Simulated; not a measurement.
# SiP+ (triplet): correlated methods under varied settings

What do other methods and options give for SiP+ (triplet) at this geometry, and how long do they take?

Method: the settings change from run to run; program: unnamed code, Gaussian basis.

11 further runs of the same task are left out: 2 that didn't finish, 9 set aside as unsound or not needed.

### 1 The geometry

The geometry is a PBE0/def2-TZVP stationary point (not a proven minimum).

2 atoms, charge 1, spin multiplicity 3.

Atoms are counted from 1 here; the program's logs count them from 0.

Bond lengths: Si1–P2 2.217 Å.

### 2 MRCISD+Q(8,5)/STO-3G

Input file in.yaml:

```yaml
crystal:
  periodic: [false, false, false]
  atoms:
    - {symbol: Si, position_ang: [0.000000, 0.000000, 0.000000]}
    - {symbol: P, position_ang: [0.000000, 0.000000, 2.216600]}
basis:
  gaussian: {orbitals: STO-3G}
total_charge: 1
magnetization: {spin_polarized: false, initial_magnetization: 2}
correlation: {method: fic_mrcisd_q, electrons: outside_noble_gas, active_space: {window: {electrons: 8, orbitals: 5}}}
accuracy: high
```

Command:

```bash
$ dft run in.yaml --threads 1 --pin off --events-out ev --progress --plain --max-ram 2393MiB
```

Output (excerpt; [...] marks lines left out):

```text
Functional definition: HF
  name "HF"
  cite "Fock, Z. Phys. 61, 126 (1930) doi:10.1007/BF01340294"
  parent pbe
[...]
298 factors; integrals over basis functions are off by at most 6.1e-9 eV
[...]
mean field -16932.54263025 eV, -622.2594643721 hartree, gradient 1.3e-8 eV, S^2 2.000000; 5 other end points of the search recorded, 0 dependent functions left out
reference -16932.54263025 eV, -622.2594643721 hartree; 15, 13 occupied and 3, 5 virtual orbitals, 298 factors
state -16932.54263025 eV, -622.2594643721 hartree
contracted CI cycle   1: correlation 0.00000000 eV, 0.0000000000 hartree, residual 6.52e0 eV
contracted CI cycle   2: correlation -1.59889205 eV, -0.0587581990 hartree, residual 1.68e0 eV
contracted CI cycle   3: correlation -1.77164655 eV, -0.0651068097 hartree, residual 6.75e-1 eV
contracted CI cycle   4: correlation -1.79610096 eV, -0.0660054928 hartree, residual 2.76e-1 eV
contracted CI cycle   5: correlation -1.80071847 eV, -0.0661751832 hartree, residual 1.22e-1 eV
contracted CI cycle   6: correlation -1.80131314 eV, -0.0661970368 hartree, residual 3.17e-2 eV
contracted CI cycle   7: correlation -1.80135385 eV, -0.0661985329 hartree, residual 8.08e-3 eV
contracted CI cycle   8: correlation -1.80135696 eV, -0.0661986472 hartree, residual 2.77e-3 eV
contracted CI cycle   9: correlation -1.80135742 eV, -0.0661986641 hartree, residual 1.09e-3 eV
contracted CI cycle  10: correlation -1.80135747 eV, -0.0661986661 hartree, residual 2.33e-4 eV
contracted CI cycle  11: correlation -1.80135747 eV, -0.0661986662 hartree, residual 5.28e-5 eV
contracted CI cycle  12: correlation -1.80135747 eV, -0.0661986662 hartree, residual 1.66e-5 eV
contracted CI cycle  13: correlation -1.80135747 eV, -0.0661986662 hartree, residual 4.45e-6 eV
contracted CI cycle  14: correlation -1.80135747 eV, -0.0661986662 hartree, residual 7.75e-7 eV
contracted CI cycle  15: correlation -1.80135747 eV, -0.0661986662 hartree, residual 1.90e-7 eV
state -16932.54263025 eV, -622.2594643721 hartree; corrected -16934.54370154 eV, -622.3330023855 hartree
Total energy: -16934.54370154 eV, -622.3330023855 hartree
```

It took 0.39 s on 1 thread of Arm Neoverse V2, shared host.

From the report: 2 determinants; active occupations 2.00, 2.00, 2.00, 1.00, 1.00.

### 3 MP2 on ROHF/cc-pVDZ

Input file in.yaml:

```yaml
crystal:
  periodic: [false, false, false]
  atoms:
    - {symbol: Si, position_ang: [0.000000, 0.000000, 0.000000]}
    - {symbol: P, position_ang: [0.000000, 0.000000, 2.216600]}
basis:
  gaussian: {orbitals: cc-pVDZ}
total_charge: 1
magnetization: {spin_polarized: false, initial_magnetization: 2}
hamiltonian: {pseudopotentials: {relativity: none}}
correlation: {method: mp2, electrons: valence}
accuracy: high
scf: {lower_state_search: off}
output: {forces: true}
```

The command is unchanged.

Output (excerpt; [...] marks lines left out):

```text
Functional definition: HF
  name "HF"
  cite "Fock, Z. Phys. 61, 126 (1930) doi:10.1007/BF01340294"
  parent pbe
[...]
684 factors; integrals over basis functions are off by at most 3.6e-9 eV
[...]
mean field -17124.75380028 eV, -629.3230945853 hartree, gradient 3.8e-8 eV, S^2 2.000000; 1 other end points of the search recorded, 0 dependent functions left out
10 core orbitals not correlated: weight in the atoms' cores, before any rotation towards them, 1.000 or more for the frozen orbitals, at most 0.000 for the correlated occupied ones
reference -17124.75380028 eV, -629.3230945853 hartree; 5, 3 occupied and 21, 23 virtual orbitals, 684 factors
second order -3.56538544 eV of doubles, -0.06841690 eV of singles
[...]
Total energy: -17128.38760261 eV, -629.4566343579 hartree
Atom 0 at     0.000000     0.000000     0.000000 Å, force     0.000000     0.000000    -0.323749 eV/Å
Atom 1 at     0.000000     0.000000     2.216600 Å, force    -0.000000    -0.000000     0.323749 eV/Å
Dipole moment:    -0.000000    -0.000000    -0.382619 e Å
Checks for a lower state left out: starts, cluster_reference, orbital_swaps, neighbouring_geometries, increment
```

Wall time 0.99 s (1 thread of Arm Neoverse V2, shared host).

### 4 HF/6-31++G**

Input file in.yaml:

```yaml
crystal:
  periodic: [false, false, false]
  atoms:
    - {symbol: Si, position_ang: [0.000000, 0.000000, 0.000000]}
    - {symbol: P, position_ang: [0.000000, 0.000000, 2.216600]}
basis:
  gaussian: {orbitals: "6-31++G**"}
total_charge: 1
magnetization: {spin_polarized: false, initial_magnetization: 2}
hamiltonian: {xc: hf}
output: {orbitals: {seedname: orbitals}}
```

Launched as before.

Output:

```text
Functional definition: HF
  name "HF"
  cite "Fock, Z. Phys. 61, 126 (1930) doi:10.1007/BF01340294"
  parent pbe
  exchange = exact_x
  correlation = 0
383 factors; integrals over basis functions are off by at most 1.2e-3 eV
mean field evaluation 1: about -17120.8985 eV, gradient 1.5e1 eV
mean field evaluation 2: about -17120.9231 eV, gradient 1.5e1 eV
mean field evaluation 4: about -17122.3711 eV, gradient 1.4e0 eV
mean field evaluation 8: about -17122.4339 eV, gradient 6.0e-1 eV
mean field evaluation 16: about -17122.4592 eV, gradient 1.7e-5 eV
mean field evaluation 32: about -17103.6964 eV, gradient 3.2e1 eV
mean field evaluation 64: about -17122.4414 eV, gradient 5.6e-1 eV
mean field -17123.63596857 eV, -629.2820150275 hartree, gradient 1.8e-5 eV, S^2 2.000000; 1 other end points of the search recorded, 0 dependent functions left out
reference -17123.63596857 eV, -629.2820150275 hartree; 15, 13 occupied and 31, 33 virtual orbitals, 383 factors
Total energy: -17123.63596857 eV, -629.2820150275 hartree
```

It took 0.48 s on 1 thread of Arm Neoverse V2, shared host.

### 5 MP2 on ROHF/6-31G*

Input file in.yaml:

```yaml
crystal:
  periodic: [false, false, false]
  atoms:
    - {symbol: Si, position_ang: [0.000000, 0.000000, 0.000000]}
    - {symbol: P, position_ang: [0.000000, 0.000000, 2.216600]}
basis:
  gaussian: {orbitals: "6-31G*"}
total_charge: 1
magnetization: {spin_polarized: false, initial_magnetization: 2}
correlation: {method: mp2, electrons: outside_noble_gas}
output: {forces: true}
```

The command is unchanged.

Output (excerpt; [...] marks lines left out):

```text
Functional definition: HF
  name "HF"
  cite "Fock, Z. Phys. 61, 126 (1930) doi:10.1007/BF01340294"
  parent pbe
[...]
330 factors; integrals over basis functions are off by at most 1.2e-3 eV
[...]
mean field -17123.60667202 eV, -629.2809383991 hartree, gradient 1.5e-6 eV, S^2 2.000000; 10 other end points of the search recorded, 0 dependent functions left out
[...]
10 core orbitals not correlated: weight in the atoms' cores, before any rotation towards them, 1.000 or more for the frozen orbitals, at most 0.000 for the correlated occupied ones
reference -17123.60667202 eV, -629.2809383991 hartree; 5, 3 occupied and 23, 25 virtual orbitals, 330 factors
second order -3.38938988 eV of doubles, -0.06762761 eV of singles
[...]
Total energy: -17127.06368950 eV, -629.4079814484 hartree
Atom 0 at     0.000000     0.000000     0.000000 Å, force     0.000000    -0.000000     0.052156 eV/Å
Atom 1 at     0.000000     0.000000     2.216600 Å, force    -0.000000     0.000000    -0.052156 eV/Å
Dipole moment:    -0.000000    -0.000000    -0.423456 e Å
```

It took 1.5 s on 1 thread of Arm Neoverse V2, shared host.

### 6 CCSD/def2-SVPD

Input file in.yaml:

```yaml
crystal:
  periodic: [false, false, false]
  atoms:
    - {symbol: Si, position_ang: [0.000000, 0.000000, 0.000000]}
    - {symbol: P, position_ang: [0.000000, 0.000000, 2.216600]}
basis:
  gaussian: {orbitals: def2-SVPD}
total_charge: 1
magnetization: {spin_polarized: false, initial_magnetization: 2}
hamiltonian: {xc: {name: B3LYP}}
correlation: {method: ccsd, electrons: outside_noble_gas, diis_vectors: 2}
```

Same command.

Output (excerpt; [...] marks lines left out):

```text
Functional definition: B3LYP
  name "B3LYP"
  cite "Stephens, Devlin, Chabalowski & Frisch, J. Phys. Chem. 98, 11623 (1994) doi:10.1021/j100096a001"
  cite "Becke, Phys. Rev. A 38, 3098 (1988) doi:10.1103/PhysRevA.38.3098"
  cite "Lee, Yang & Parr, Phys. Rev. B 37, 785 (1988) doi:10.1103/PhysRevB.37.785"
  cite "Vosko, Wilk & Nusair, Can. J. Phys. 58, 1200 (1980) doi:10.1139/p80-159"
[...]
445 factors; integrals over basis functions are off by at most 9.8e-4 eV
[...]
mean field -17150.65645456 eV, -630.2749995725 hartree, gradient 9.4e-7 eV, S^2 2.000000; 6 other end points of the search recorded, 0 dependent functions left out
[...]
10 core orbitals not correlated: weight in the atoms' cores, before any rotation towards them, 1.000 or more for the frozen orbitals, at most 0.000 for the correlated occupied ones
reference -17118.94072391 eV, -629.1094679690 hartree; 5, 3 occupied and 33, 35 virtual orbitals, 445 factors
second order -3.95436315 eV of doubles, -0.24399985 eV of singles
cycle   1  -4.69832980 eV  change   -5.0e-1 eV  update   7.3e-2
[...]
cycle  12  -4.95224609 eV  change   -1.7e-6 eV  update   5.6e-6
Total energy: -17123.89297000 eV, -629.2914596561 hartree
```

It took 6 s on 1 thread of Arm Neoverse V2, shared host.

From the report: correlation -4.9522 eV; T1 0.023; largest double amplitude 0.06. The orbitals are Kohn-Sham ones, so correlation energy and T1 don't compare with those on Hartree-Fock orbitals.

### 7 HF/def2-SVPD

Input file in.yaml:

```yaml
crystal:
  periodic: [false, false, false]
  atoms:
    - {symbol: Si, position_ang: [0.000000, 0.000000, 0.000000]}
    - {symbol: P, position_ang: [0.000000, 0.000000, 2.216600]}
basis:
  gaussian: {orbitals: def2-SVPD, point_charges: [{charge: 1.00, position_ang: [3.477, 0.349, 0.732]}]}
total_charge: 1
magnetization: {spin_polarized: false, initial_magnetization: 2}
hamiltonian: {xc: hf}
output: {orbitals: {seedname: orbitals}}
```

The command is unchanged.

Output (excerpt; [...] marks lines left out):

```text
Functional definition: HF
  name "HF"
  cite "Fock, Z. Phys. 61, 126 (1930) doi:10.1007/BF01340294"
  parent pbe
[...]
445 factors; integrals over basis functions are off by at most 9.8e-4 eV
[...]
mean field -17115.50380865 eV, -628.9831636627 hartree, gradient 2.4e-5 eV, S^2 2.000000; 4 other end points of the search recorded, 0 dependent functions left out
reference -17115.50380865 eV, -628.9831636627 hartree; 15, 13 occupied and 33, 35 virtual orbitals, 445 factors
Total energy: -17115.50380865 eV, -628.9831636627 hartree
```

Wall time 0.87 s (1 thread of Arm Neoverse V2, shared host).

### 8 BCCD/6-31G

Input file in.yaml:

```yaml
crystal:
  periodic: [false, false, false]
  atoms:
    - {symbol: Si, position_ang: [0.000000, 0.000000, 0.000000]}
    - {symbol: P, position_ang: [0.000000, 0.000000, 2.216600]}
basis:
  gaussian: {orbitals: 6-31G, point_charges: [{charge: -1.00, position_ang: [4.257, -0.306, 0.512]}]}
total_charge: 1
magnetization: {spin_polarized: false, initial_magnetization: 2}
hamiltonian: {xc: {name: PBE}}
correlation: {method: bccd, electrons: all}
scf: {lower_state_search: off}
```

Same command.

Output (excerpt; [...] marks lines left out):

```text
Functional definition: PBE
  name "PBE"
  cite "Perdew, Burke & Ernzerhof, Phys. Rev. Lett. 77, 3865 (1996) doi:10.1103/PhysRevLett.77.3865"
  parent pbe
[...]
280 factors; integrals over basis functions are off by at most 1.2e-4 eV
[...]
mean field -17148.29701645 eV, -630.1882918215 hartree, gradient 1.8e-6 eV, S^2 2.000000; 0 other end points of the search recorded, 0 dependent functions left out
reference -17125.39234978 eV, -629.3465608464 hartree; 15, 13 occupied and 11, 13 virtual orbitals, 280 factors
second order -2.21007971 eV of doubles, -0.38059764 eV of singles
cycle   1  -2.72724193 eV  change   -1.5e-1 eV  update   8.8e-2
[...]
cycle  19  -2.93016028 eV  change   -1.3e-6 eV  update   6.1e-6
Total energy: -17128.32251006 eV, -629.4542422507 hartree
Checks for a lower state left out: stability, starts, cluster_reference, orbital_swaps, neighbouring_geometries, increment
```

Run time: 1.2 s. Hardware: 1 thread of Arm Neoverse V2, shared host.

From the report: correlation -2.9302 eV; largest double amplitude 0.06.

### 9 NEVPT2(2,3)/STO-3G

Input file in.yaml:

```yaml
crystal:
  periodic: [false, false, false]
  atoms:
    - {symbol: Si, position_ang: [0.000000, 0.000000, 0.000000]}
    - {symbol: P, position_ang: [0.000000, 0.000000, 2.216600]}
basis:
  gaussian: {orbitals: STO-3G}
total_charge: 1
magnetization: {spin_polarized: false, initial_magnetization: 2}
correlation: {method: sc_nevpt2, electrons: outside_noble_gas, active_space: {window: {electrons: 2, orbitals: 3}}}
accuracy: high
```

Launched as before.

Output (excerpt; [...] marks lines left out):

```text
Functional definition: HF
  name "HF"
  cite "Fock, Z. Phys. 61, 126 (1930) doi:10.1007/BF01340294"
  parent pbe
[...]
298 factors; integrals over basis functions are off by at most 6.1e-9 eV
[...]
mean field -16932.54263025 eV, -622.2594643721 hartree, gradient 1.3e-8 eV, S^2 2.000000; 5 other end points of the search recorded, 0 dependent functions left out
reference -16932.54263025 eV, -622.2594643721 hartree; 15, 13 occupied and 3, 5 virtual orbitals, 298 factors
state -16932.54263025 eV, -622.2594643721 hartree
state -16932.54263025 eV, -622.2594643721 hartree; corrected -16933.74880796 eV, -622.3037905853 hartree
WARN: 1 active orbitals are nearly empty or full. The corrections depend on them more than the energy does, and are more stable in an active space without them
Total energy: -16933.74880796 eV, -622.3037905853 hartree
```

Run time: 0.3 s. Hardware: 1 thread of Arm Neoverse V2, shared host.

From the report: 4 determinants; active occupations 1.00, 1.00, 0.00. The report marks this result as in doubt.

### 10 CCSD(T) on UHF/6-31G*

Input file in.yaml:

```yaml
crystal:
  periodic: [false, false, false]
  atoms:
    - {symbol: Si, position_ang: [0.000000, 0.000000, 0.000000]}
    - {symbol: P, position_ang: [0.000000, 0.000000, 2.216600]}
basis:
  gaussian: {orbitals: "6-31G*"}
total_charge: 1
magnetization: {spin_polarized: true, initial_magnetization: 2}
correlation: {method: ccsd_t, electrons: outside_noble_gas}
scf: {lower_state_search: light}
output: {forces: true}
```

Same command.

Output (excerpt; [...] marks lines left out):

```text
Functional definition: HF
  name "HF"
  cite "Fock, Z. Phys. 61, 126 (1930) doi:10.1007/BF01340294"
  parent pbe
[...]
330 factors; integrals over basis functions are off by at most 1.2e-3 eV
[...]
mean field -17123.72658521 eV, -629.2853451276 hartree, gradient 3.1e-6 eV, S^2 2.046914; 25 other end points of the search recorded, 0 dependent functions left out
determinant -17123.72658521 eV, -629.2853451276 hartree, with singles and doubles -17127.97526294 eV, -629.4414811543 hartree
determinant -17123.13763005 eV, -629.2637014249 hartree, with singles and doubles -17127.43946535 eV, -629.4217909562 hartree
determinant -17122.75817899 eV, -629.2497568557 hartree, with singles and doubles -17127.33283973 eV, -629.4178725368 hartree
determinant -17122.73532561 eV, -629.2489170092 hartree, with singles and doubles -17127.43039977 eV, -629.4214578021 hartree
[...]
determinant -17123.72593800 eV, -629.2853213432 hartree, with singles and doubles -17127.98051357 eV, -629.4416741115 hartree
10 core orbitals not correlated: weight in the atoms' cores, before any rotation towards them, 1.000 or more for the frozen orbitals, at most 0.000 for the correlated occupied ones
reference -17123.72593800 eV, -629.2853213432 hartree; 5, 3 occupied and 23, 25 virtual orbitals, 330 factors
second order -3.31280840 eV of doubles, -0.00000000 eV of singles
cycle   1  -4.25457672 eV  change   -1.2e-6 eV  update   1.9e-6
[...]
cycle   3  -4.25457676 eV  change   -2.1e-7 eV  update   3.3e-7
perturbative correction -0.16371574 eV, -0.0060164424 hartree
[...]
Total energy: -17128.14423050 eV, -629.4476905976 hartree
Atom 0 at     0.000000     0.000000     0.000000 Å, force     0.000000     0.000000    -0.241894 eV/Å
Atom 1 at     0.000000     0.000000     2.216600 Å, force    -0.000000     0.000000     0.241894 eV/Å
Dipole moment:    -0.000000     0.000000    -0.399445 e Å
```

Wall time 6.5 s (1 thread of Arm Neoverse V2, shared host).

From the report: ⟨S²⟩ of the determinant 2.015 (pure triplet: 2.00); correlation -4.4183 eV; T1 0.031; largest double amplitude 0.06.

### 11 All runs side by side

 † marks a result that the program doubts.

```
                                              level         correlated  functions  energy (eV)    time
                               MRCISD+Q(8,5)/STO-3G  outside noble gas         18  -16934.5437  0.39 s
                                MP2 on ROHF/cc-pVDZ            valence         36  -17128.3876  0.99 s
                                       HF/6-31++G**                            46  -17123.6360  0.48 s
                                 MP2 on ROHF/6-31G*  outside noble gas         38  -17127.0637   1.5 s
                 CCSD/def2-SVPD (on B3LYP orbitals)  outside noble gas         48  -17123.8930     6 s
               HF/def2-SVPD (beside a point charge)                            48  -17115.5038  0.87 s
BCCD/6-31G (beside a point charge, on PBE orbitals)                all         26  -17128.3225   1.2 s
                               NEVPT2(2,3)/STO-3G †  outside noble gas         18  -16933.7488   0.3 s
                              CCSD(T) on UHF/6-31G*  outside noble gas         38  -17128.1442   6.5 s
```

### 12 What came out

```
quantity                         value
    runs                             9
quickest   NEVPT2(2,3)/STO-3G †, 0.3 s
 slowest  CCSD(T) on UHF/6-31G*, 6.5 s
```

In words: Total energies in different bases, with other cores or another treatment of relativity can't be set against each other. CCSD(T) on UHF/6-31G* took 22 times as long as NEVPT2(2,3)/STO-3G †; the jobs differ in more than the method.
